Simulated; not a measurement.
According to the unnamed program at the r²SCAN level (PAW), ZnGa₂Te₄ in the tetragonal phase (I-4; Zn on 2a, Ga on 2b, Ga on 2d, Te on 8g) relaxes to a = 6.017 Å, c = 11.901 Å. Zn has 4 nearest neighbours from 2.66 Å (tetrahedral); Ga on 2b has 4 nearest neighbours from 2.64 Å (tetrahedral); Ga on 2d has 4 nearest neighbours from 2.64 Å (tetrahedral); Te has 3 nearest neighbours from 2.64 Å (trigonal pyramidal). Its formation energy from the elements is -0.47 eV/atom, with no fitted shifts.

It is gapped at this level: 1.49 eV (indirect). The valence maximum lies at Γ and the conduction minimum at M.

Measured, for comparison: gap (eV) 1.35 [temperature not stated; phase assumed; as given in Sangtae Kim, Miso Lee, Changho Hong et al., Scientific Data (2020), doi:10.1038/s41597-020-00723-8] against 1.49 (no spin–orbit coupling). The calculation is for a static lattice.

The workflow started from a Materials Project entry (that database holds measured and hypothetical structures alike); the Crystallography Open Database copy checked does not list it. Its standing as an ambient phase is unchecked. Symmetry was held in the r²SCAN relaxation; whether a distortion lowers the energy is not shown. The references are the lowest solids computed at this level, not always the standard phases. Scalar-relativistic: spin–orbit coupling is off unless named, which matters more the heavier the elements.

Potentials: the later of the program's two PAW sets.
